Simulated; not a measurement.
**BH₂− (triplet): correlated methods under varied settings at scale of all distances = 1.721**

What do other methods and options give for BH₂− (triplet) at this geometry, and how long do they take?

Computed with an electronic-structure code, Gaussian basis. Level: the settings change from run to run.

17 further runs of the same task are left out: 12 that didn't finish, 5 set aside as unsound or not needed.

### 1 The system

The geometry derives from a PBE0/def2-TZVPD stationary point (not a proven minimum). All distances are scaled together.

3 atoms, charge -1, spin multiplicity 3.

Atoms are counted from 1 here; the program's logs count them from 0.

No contacts short enough for the rule that draws bonds.

### 2 MP2 on UHF/6-31G*

Input file in.yaml:

```yaml
crystal:
  periodic: [false, false, false]
  atoms:
    - {symbol: B, position_ang: [0.000000, -0.140939, 0.000000]}
    - {symbol: H, position_ang: [0.000000, 0.755846, -1.877737]}
    - {symbol: H, position_ang: [0.000000, 0.755846, 1.877737]}
basis:
  gaussian: {orbitals: "6-31G*", point_charges: [{charge: 1.00, position_ang: [3.051, 0.103, 0.767]}]}
total_charge: -1
magnetization: {spin_polarized: true, initial_magnetization: 2}
correlation: {method: mp2, electrons: outside_noble_gas}
scf: {lower_state_search: off}
output: {forces: true}
```

The run is started by

```sh
$ dft run in.yaml --threads 1 --pin off --events-out ev --progress --plain --max-ram 2393MiB
```

The log of the run:

```text
Functional definition: HF
  name "HF"
  cite "Fock, Z. Phys. 61, 126 (1930) doi:10.1007/BF01340294"
  parent pbe
  exchange = exact_x
  correlation = 0
these checks for a lower state are left out or cut short: starts, cluster_reference, orbital_swaps, neighbouring_geometries, increment
203 factors; integrals over basis functions are off by at most 3.0e-4 eV
mean field evaluation 1: about -698.2930 eV, gradient 7.8e0 eV
mean field evaluation 2: about -698.2953 eV, gradient 7.8e0 eV
mean field evaluation 4: about -699.3938 eV, gradient 1.9e0 eV
mean field evaluation 8: about -699.5498 eV, gradient 1.1e-1 eV
mean field -699.55028702 eV, -25.7079988757 hartree, gradient 9.7e-6 eV, S^2 2.192893; 0 other end points of the search recorded, 0 dependent functions left out
1 core orbitals not correlated: weight in the atoms' cores, before any rotation towards them, 1.000 or more for the frozen orbitals, at most 0.000 for the correlated occupied ones
reference -699.55028702 eV, -25.7079988757 hartree; 4, 2 occupied and 14, 16 virtual orbitals, 203 factors
second order -1.44370107 eV of doubles, -0.00000000 eV of singles
the calculation of the forces begins
Total energy: -700.99398809 eV, -25.7610539114 hartree
Atom 0 at     0.000000    -0.140939     0.000000 Å, force     0.978124     1.717103     0.418506 eV/Å
Atom 1 at     0.000000     0.755846    -1.877737 Å, force     0.140261    -0.808243     1.841759 eV/Å
Atom 2 at     0.000000     0.755846     1.877737 Å, force     0.350610    -0.935690    -2.020428 eV/Å
Dipole moment:    -0.168351    -0.196889    -0.248597 e Å
Checks for a lower state left out: starts, cluster_reference, orbital_swaps, neighbouring_geometries, increment
```

Run time: 0.12 s. Hardware: 1 thread of AMD EPYC 7R43, shared host.

From the report: ⟨S²⟩ of the determinant 2.193 (pure triplet: 2.00).

### 3 CISD/def2-SVP

Input file in.yaml:

```yaml
crystal:
  periodic: [false, false, false]
  atoms:
    - {symbol: B, position_ang: [0.000000, -0.140939, 0.000000]}
    - {symbol: H, position_ang: [0.000000, 0.755846, -1.877737]}
    - {symbol: H, position_ang: [0.000000, 0.755846, 1.877737]}
basis:
  gaussian: {orbitals: def2-SVP}
total_charge: -1
magnetization: {spin_polarized: false, initial_magnetization: 2}
correlation: {active_space: {ras: {orbitals: [2, 2, 19], electrons: 6, max_holes: 2, max_particles: 2}, fixed_orbitals: true}}
```

The command is unchanged.

The log of the run:

```text
Functional definition: HF
  name "HF"
  cite "Fock, Z. Phys. 61, 126 (1930) doi:10.1007/BF01340294"
  parent pbe
  exchange = exact_x
  correlation = 0
246 factors; integrals over basis functions are off by at most 1.4e-3 eV
mean field evaluation 1: about -693.4077 eV, gradient 8.7e0 eV
mean field evaluation 2: about -693.4133 eV, gradient 8.6e0 eV
mean field evaluation 4: about -694.5099 eV, gradient 1.7e0 eV
mean field evaluation 8: about -694.7237 eV, gradient 2.3e-1 eV
mean field evaluation 16: about -693.5674 eV, gradient 1.2e0 eV
mean field evaluation 32: about -693.7676 eV, gradient 8.5e-2 eV
mean field -694.72559696 eV, -25.5306947864 hartree, gradient 2.4e-6 eV, S^2 2.000000; 6 other end points of the search recorded, 0 dependent functions left out
reference -694.72559696 eV, -25.5306947864 hartree; 5, 3 occupied and 19, 21 virtual orbitals, 246 factors
state -697.68103251 eV, -25.6393050396 hartree
Total energy: -697.68103251 eV, -25.6393050396 hartree
```

Wall time 0.48 s (1 thread of AMD EPYC 7R43, shared host).

From the report: 3,774 determinants.

### 4 CCSD(T)/x2c-TZVPPall

Input file in.yaml:

```yaml
crystal:
  periodic: [false, false, false]
  atoms:
    - {symbol: B, position_ang: [0.000000, -0.140939, 0.000000]}
    - {symbol: H, position_ang: [0.000000, 0.755846, -1.877737]}
    - {symbol: H, position_ang: [0.000000, 0.755846, 1.877737]}
basis:
  gaussian: {orbitals: x2c-TZVPPall, fitting: {mean_field: def2-universal-jkfit}}
total_charge: -1
magnetization: {spin_polarized: true, initial_magnetization: 2}
hamiltonian: {xc: {name: r2SCAN}}
correlation: {method: ccsd_t, electrons: all}
accuracy: high
scf: {lower_state_search: off}
output: {forces: true}
```

The command is unchanged.

The log of the run, shortened:

```text
Functional definition: r2SCAN
  name "r2SCAN"
  cite "Furness, Kaplan, Ning, Perdew & Sun, J. Phys. Chem. Lett. 11, 8208 (2020) doi:10.1021/acs.jpclett.0c02405"
  cite "Furness, Kaplan, Ning, Perdew & Sun, J. Phys. Chem. Lett. 11, 9248 (2020) doi:10.1021/acs.jpclett.0c03077"
  parent r2scan
[...]
111 factors; integrals over basis functions are off by at most 1.4e0 eV
[...]
mean field -701.49215514 eV, -25.7793612130 hartree, gradient 3.2e-8 eV, S^2 2.036340; 0 other end points of the search recorded, 0 dependent functions left out
reference -695.84644383 eV, -25.5718851492 hartree; 5, 3 occupied and 54, 56 virtual orbitals, 111 factors
second order -3.23570831 eV of doubles, -0.19546645 eV of singles
cycle   1  -3.80227533 eV  change   -3.7e-1 eV  update   8.2e-2
[...]
cycle  29  -4.12738726 eV  change   1.7e-10 eV  update  2.8e-10
perturbative correction -0.20100572 eV, -0.0073868238 hartree
[...]
Total energy: -700.17483681 eV, -25.7309506573 hartree
Relativity: scalar
Atom 0 at     0.000000    -0.140939     0.000000 Å, force     0.000000     1.540349    -0.000000 eV/Å
Atom 1 at     0.000000     0.755846    -1.877737 Å, force     0.000000    -0.770175     1.819735 eV/Å
Atom 2 at     0.000000     0.755846     1.877737 Å, force    -0.000000    -0.770175    -1.819735 eV/Å
Dipole moment:     0.000000    -0.148968    -0.000000 e Å
Checks for a lower state left out: starts, cluster_reference, orbital_swaps, neighbouring_geometries, increment
```

Wall time 9.5 s (1 thread of AMD EPYC 7R43, shared host); peak memory 0.31 GiB.

From the report: ⟨S²⟩ of the determinant 2.036 (pure triplet: 2.00); correlation -4.3284 eV; T1 0.016; largest double amplitude 0.09. The orbitals are Kohn-Sham ones, so correlation energy and T1 don't compare with those on Hartree-Fock orbitals.

### 5 CCSDT(Q)/6-31++G**

Input file in.yaml:

```yaml
crystal:
  periodic: [false, false, false]
  atoms:
    - {symbol: B, position_ang: [0.000000, -0.140939, 0.000000]}
    - {symbol: H, position_ang: [0.000000, 0.755846, -1.877737]}
    - {symbol: H, position_ang: [0.000000, 0.755846, 1.877737]}
basis:
  gaussian: {orbitals: "6-31++G**", point_charges: [{charge: 0.50, position_ang: [4.000, -0.709, -0.256]}]}
total_charge: -1
magnetization: {spin_polarized: false, initial_magnetization: 2}
hamiltonian: {xc: {name: r2SCAN}}
correlation: {method: ccsdt_q, electrons: outside_noble_gas, diis_vectors: 4}
accuracy: high
scf: {omitted_lower_state_checks: [cluster_reference]}
output: {forces: true}
```

Same command.

The log of the run, shortened:

```text
Functional definition: r2SCAN
  name "r2SCAN"
  cite "Furness, Kaplan, Ning, Perdew & Sun, J. Phys. Chem. Lett. 11, 8208 (2020) doi:10.1021/acs.jpclett.0c02405"
  cite "Furness, Kaplan, Ning, Perdew & Sun, J. Phys. Chem. Lett. 11, 9248 (2020) doi:10.1021/acs.jpclett.0c03077"
  parent r2scan
[...]
568 factors; integrals over basis functions are off by at most 2.9e-9 eV
[...]
mean field -702.90076411 eV, -25.8311266380 hartree, gradient 6.6e-8 eV, S^2 2.000000; 4 other end points of the search recorded, 0 dependent functions left out
1 core orbitals not correlated: weight in the atoms' cores, before any rotation towards them, 1.000 or more for the frozen orbitals, at most 0.000 for the correlated occupied ones
reference -696.92505387 eV, -25.6115233369 hartree; 4, 2 occupied and 26, 28 virtual orbitals, 568 factors
second order -2.54034743 eV of doubles, -0.25934639 eV of singles
cycle   1  -3.08130389 eV  change   -2.8e-1 eV  update   9.8e-2
[...]
cycle  47  -3.65631434 eV  change   4.1e-11 eV  update  4.1e-10
perturbative correction -0.00933229 eV, -0.0003429553 hartree
[...]
Total energy: -700.59070049 eV, -25.7462333657 hartree
Atom 0 at     0.000000    -0.140939     0.000000 Å, force     0.303877     1.385255    -0.015847 eV/Å
Atom 1 at     0.000000     0.755846    -1.877737 Å, force     0.075938    -0.741155     1.729176 eV/Å
Atom 2 at     0.000000     0.755846     1.877737 Å, force     0.076287    -0.743002    -1.742683 eV/Å
Dipole moment:    -0.328052    -0.095727     0.022191 e Å
Checks for a lower state left out: cluster_reference
```

It took 34 s on 1 thread of AMD EPYC 7R43, shared host; peak memory 0.6 GiB.

From the report: correlation -3.6656 eV; T1 0.027; largest double amplitude 0.10. The orbitals are Kohn-Sham ones, so correlation energy and T1 don't compare with those on Hartree-Fock orbitals.

### 6 The runs in one table

```
                                                         level         correlated  functions  energy (eV)    time
                     MP2 on UHF/6-31G* (beside a point charge)  outside noble gas         19    -700.9940  0.12 s
                                                 CISD/def2-SVP  outside noble gas         24    -697.6810  0.48 s
                     CCSD(T)/x2c-TZVPPall (on r2SCAN orbitals)                all         59    -700.1748   9.5 s
CCSDT(Q)/6-31++G** (beside a point charge, on r2SCAN orbitals)  outside noble gas         31    -700.5907    34 s
```

### 7 What came out

```
quantity                                                                 value
    runs                                                                     4
quickest                     MP2 on UHF/6-31G* (beside a point charge), 0.12 s
 slowest  CCSDT(Q)/6-31++G** (beside a point charge, on r2SCAN orbitals), 34 s
```

What this shows: Total energies in different bases, with other cores or another treatment of relativity can't be set against each other. CCSDT(Q)/6-31++G** (beside a point charge, on r2SCAN orbitals) took 284 times as long as MP2 on UHF/6-31G* (beside a point charge); the jobs differ in more than the method.
